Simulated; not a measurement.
**SiO2+ (quartet): one geometry, many settings**

Aim: run SiO2+ (quartet) at one geometry under a spread of methods and options, and see what each costs and gives.

Program: an electronic-structure code, Gaussian basis. Level of theory: the settings change from run to run. These are calculated values, not measurements.

35 further runs of the same task are left out: 12 for a known fault of the program, 7 that didn't finish, 16 set aside as unsound or not needed. Runs told in other sessions of the task aren't counted.

### Step 1. The system

The geometry is a PBE0/def2-TZVP stationary point (not a proven minimum) of the parent state, kept for this charge and spin.

3 atoms, charge 1, spin multiplicity 4.

Atoms are counted from 1 here; the program's logs count them from 0.

Bond lengths: O1–O2 1.343 Å, O2–Si3 1.710 Å. Angles: O1–O2–Si3 113.5°.

### Step 2. CCSDT/6-31G

in.yaml reads:

```yaml
crystal:
  periodic: [false, false, false]
  atoms:
    - {symbol: O, position_ang: [0.000000, -0.345870, 1.455845]}
    - {symbol: O, position_ang: [0.000000, 0.564635, 0.468388]}
    - {symbol: Si, position_ang: [0.000000, -0.124623, -1.096174]}
basis:
  gaussian: {orbitals: 6-31G}
total_charge: 1
magnetization: {spin_polarized: true, initial_magnetization: 3}
hamiltonian: {xc: {name: PBE0}}
correlation: {method: ccsdt, electrons: valence}
```

Started as:

```bash
$ dft run in.yaml --threads 1 --pin off --events-out ev --progress --plain --max-ram 2393MiB
```

Output (excerpt; [...] marks lines left out):

```text
Functional definition: PBE0
  name "PBE0"
  cite "Adamo & Barone, J. Chem. Phys. 110, 6158 (1999) doi:10.1063/1.478522"
  cite "Perdew, Burke & Ernzerhof, Phys. Rev. Lett. 77, 3865 (1996) doi:10.1103/PhysRevLett.77.3865"
  parent pbe
[...]
571 factors; integrals over basis functions are off by at most 4.6e-8 eV
[...]
mean field -11946.01218380 eV, -439.0078504568 hartree, gradient 5.8e-6 eV, S^2 3.758609; 2 other end points of the search recorded, 0 dependent functions left out
7 core orbitals not correlated: weight in the atoms' cores, before any rotation towards them, 1.000 or more for the frozen orbitals, at most 0.000 for the correlated occupied ones
reference -11918.56161948 eV, -437.9990608246 hartree; 9, 6 occupied and 15, 18 virtual orbitals, 571 factors
second order -8.70691549 eV of doubles, -0.44713733 eV of singles
cycle   1  -7.50860471 eV  change     1.6e0 eV  update   1.8e-1
[...]
cycle  21  -8.71523640 eV  change    1.0e-7 eV  update   1.0e-6
Total energy: -11927.27685588 eV, -438.3193398549 hartree
```

It took 6 s on 1 thread of Arm Neoverse V1, shared host.

From the report: ⟨S²⟩ of the determinant 3.759 (pure quartet: 3.75); correlation -8.7152 eV; T1 0.014; largest double amplitude 0.09. The orbitals are Kohn-Sham ones, so correlation energy and T1 don't compare with those on Hartree-Fock orbitals.

### Step 3. CCSD(T)/cc-pVDZ

in.yaml: that of step 2 with these lines changed.

```diff
@@ -7,6 +7,9 @@
 basis:
-  gaussian: {orbitals: 6-31G}
+  gaussian: {orbitals: cc-pVDZ}
 total_charge: 1
 magnetization: {spin_polarized: true, initial_magnetization: 3}
-hamiltonian: {xc: {name: PBE0}}
-correlation: {method: ccsdt, electrons: valence}
+hamiltonian: {xc: {name: PBE}}
+correlation: {method: ccsd_t, electrons: valence}
+accuracy: high
+scf: {omitted_lower_state_checks: [cluster_reference]}
+output: {forces: true}
```

Same command.

Output (excerpt; [...] marks lines left out):

```text
Functional definition: PBE
  name "PBE"
  cite "Perdew, Burke & Ernzerhof, Phys. Rev. Lett. 77, 3865 (1996) doi:10.1103/PhysRevLett.77.3865"
  parent pbe
[...]
932 factors; integrals over basis functions are off by at most 3.0e-9 eV
[...]
mean field -11948.73462288 eV, -439.1078982477 hartree, gradient 9.2e-8 eV, S^2 3.756389; 10 other end points of the search recorded, 0 dependent functions left out
7 core orbitals not correlated: weight in the atoms' cores, before any rotation towards them, 1.000 or more for the frozen orbitals, at most 0.000 for the correlated occupied ones
reference -11920.86813497 eV, -438.0838237055 hartree; 9, 6 occupied and 30, 33 virtual orbitals, 932 factors
second order -12.89193504 eV of doubles, -0.80847798 eV of singles
cycle   1  -11.73581890 eV  change     1.8e0 eV  update   1.8e-1
[...]
cycle  28  -12.77381906 eV  change    1.5e-9 eV  update   1.6e-9
perturbative correction -0.58878377 eV, -0.0216374044 hartree
WARN: these amplitudes may be one of several solutions (largest doubles amplitude 0.09, level shift 0.30 eV)
[...]
Total energy: -11934.23073780 eV, -438.5748903020 hartree
Atom 0 at     0.000000    -0.345870     1.455845 Å, force     0.000000     1.923038    -0.866378 eV/Å
Atom 1 at     0.000000     0.564635     0.468388 Å, force    -0.000000    -0.529716     5.639647 eV/Å
Atom 2 at     0.000000    -0.124623    -1.096174 Å, force    -0.000000    -1.393322    -4.773269 eV/Å
Dipole moment:    -0.000000    -0.131937    -0.174219 e Å
Checks for a lower state left out: cluster_reference
```

Wall time 32 s (1 thread of Arm Neoverse V1, shared host); peak memory 0.25 GiB.

From the report: ⟨S²⟩ of the determinant 3.756 (pure quartet: 3.75); correlation -13.3626 eV; T1 0.035; largest double amplitude 0.09. The orbitals are Kohn-Sham ones, so correlation energy and T1 don't compare with those on Hartree-Fock orbitals. The report flags that the cluster equations may have other roots.

### Step 4. NEVPT2(3,8)/cc-pVDZ

in.yaml reads:

```yaml
crystal:
  periodic: [false, false, false]
  atoms:
    - {symbol: O, position_ang: [0.000000, -0.345870, 1.455845]}
    - {symbol: O, position_ang: [0.000000, 0.564635, 0.468388]}
    - {symbol: Si, position_ang: [0.000000, -0.124623, -1.096174]}
basis:
  gaussian: {orbitals: cc-pVDZ}
total_charge: 1
magnetization: {spin_polarized: false, initial_magnetization: 3}
correlation: {method: sc_nevpt2, electrons: valence, active_space: {window: {electrons: 3, orbitals: 8}}}
scf: {lower_state_search: full}
output: {forces: true}
```

Launched as before.

Output (excerpt; [...] marks lines left out):

```text
Functional definition: HF
  name "HF"
  cite "Fock, Z. Phys. 61, 126 (1930) doi:10.1007/BF01340294"
  parent pbe
[...]
446 factors; integrals over basis functions are off by at most 8.4e-4 eV
[...]
mean field -11922.00300650 eV, -438.1255294652 hartree, gradient 2.6e-6 eV, S^2 3.750000; 22 other end points of the search recorded, 0 dependent functions left out
reference -11922.00300650 eV, -438.1255294652 hartree; 16, 13 occupied and 30, 33 virtual orbitals, 446 factors
state -11922.19404242 eV, -438.1325499057 hartree
state -11922.19404242 eV, -438.1325499057 hartree; corrected -11931.94676550 eV, -438.4909558682 hartree
state -11921.74952183 eV, -438.1162140750 hartree
state -11921.74952183 eV, -438.1162140750 hartree; corrected -11932.04157884 eV, -438.4944401939 hartree
state -11921.74952183 eV, -438.1162140750 hartree; corrected -11932.04157884 eV, -438.4944401939 hartree
[...]
WARN: the results are in doubt because another end's mean lies 0.445 eV lower, and its corrected mean 0.095 eV higher
Total energy: -11932.04157884 eV, -438.4944401939 hartree
Atom 0 at     0.000000    -0.345870     1.455845 Å, force    -0.000000     2.313249    -1.897359 eV/Å
Atom 1 at     0.000000     0.564635     0.468388 Å, force     0.000000    -1.043197     5.587929 eV/Å
Atom 2 at     0.000000    -0.124623    -1.096174 Å, force     0.000000    -1.270052    -3.690569 eV/Å
Dipole moment:    -0.000000    -0.138594    -0.719314 e Å
In doubt: another end's mean lies 0.445 eV lower, and its corrected mean 0.095 eV higher
```

Wall time 22 s (1 thread of Arm Neoverse V1, shared host).

From the report: 31 determinants; active occupations 1.00, 1.00, 1.00, 0.00, 0.00, 0.00, 0.00, 0.00. The program marks this result as in doubt; its last lines say why.

### Step 5. All runs side by side

 † marks a result that the program doubts.

| level | correlated | functions | energy (eV) | time |
| --- | --- | --- | --- | --- |
| CCSDT/6-31G (on PBE0 orbitals) | valence | 31 | -11927.2769 | 6 s |
| CCSD(T)/cc-pVDZ (on PBE orbitals) † | valence | 46 | -11934.2307 | 32 s |
| NEVPT2(3,8)/cc-pVDZ † | valence | 46 | -11932.0416 | 22 s |

### Step 6. What came out

| quantity | value |
| --- | --- |
| runs | 3 |
| quickest | CCSDT/6-31G (on PBE0 orbitals), 6 s |
| slowest | CCSD(T)/cc-pVDZ (on PBE orbitals) †, 32 s |

Total energies in different bases, with other cores or another treatment of relativity can't be set against each other. CCSD(T)/cc-pVDZ (on PBE orbitals) † took 5 times as long as CCSDT/6-31G (on PBE0 orbitals); the jobs differ in more than the method.
